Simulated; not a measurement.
TiS2 (CdI2 type, P-3m1), plane-wave PAW r²SCAN+D4, all energies at zero smearing, with the estimated change up to a 700 eV cutoff added, with one set of potentials and settings (totals compare only within such a set). Cell of 3 atoms (1 Ti, 2 S): -4320.840 eV.

```tsv
element	reference phase	E (eV/atom)
Ti	P6/mmm, 3 atoms in the cell	-2504.4584
S	P2/c, 32 atoms in the cell	-905.9104
```

Formation energy per atom, worked out: (-4320.840 − 1×(-2504.4584) − 2×(-905.9104))/3 = -1.520 eV/atom (-147 kJ per mol of atoms), at 0 K, without zero-point energy or fitted corrections.

Measured, for comparison: ΔH_f (eV/atom) -1.41 [room temperature; 298 K; as given in Yubo Zhang, Daniil A. Kitchaev, Julia Yang et al., npj Computational Materials (2018), doi:10.1038/s41524-018-0065-z] against -1.52. The calculation is for a static lattice.

Symmetry was held in the r²SCAN+D4 relaxation; phonons on a q-mesh show no instability. The run is not spin-polarised. The references are the lowest solids computed at this level, not always the standard phases.

Potentials: the later of the program's two PAW sets.
